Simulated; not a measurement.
Band gap of SnSe (Pnma, No. 62) at several levels of theory

The reference, 0.91 eV (measured, temperature not stated, not corrected to a static lattice, compiled measured gap; kind and temperature not stated; as tabulated in Kothakonda et al. (2022), arXiv:2208.02841), is given for orientation only: the levels below leave out spin–orbit coupling, whose effect on this gap was not computed here.

```csv
level (code),value (eV),cell (Å³/atom)
LDA,0.33,25.13
PBE,0.62,28.30
PBEsol,[?],25.87
PBE-D3(BJ),[?],26.24
r²SCAN,1.01,28.28
r²SCAN+rVV10,0.86,27.18
```

Question: Fill in the missing entries.

Answer: 
- PBEsol, value (eV): 0.36
- PBE-D3(BJ), value (eV): 0.43

Computed values are for a static lattice. Spin–orbit coupling is included only where a level's name says +SOC; with heavier elements it mostly lowers gaps and can invert bands.  Each level is taken at its own relaxed cell. Cutoffs differ between the levels. The program's density-functional and Hartree–Fock values are scalar-relativistic unless marked +SOC, with PAW data made under PBE.
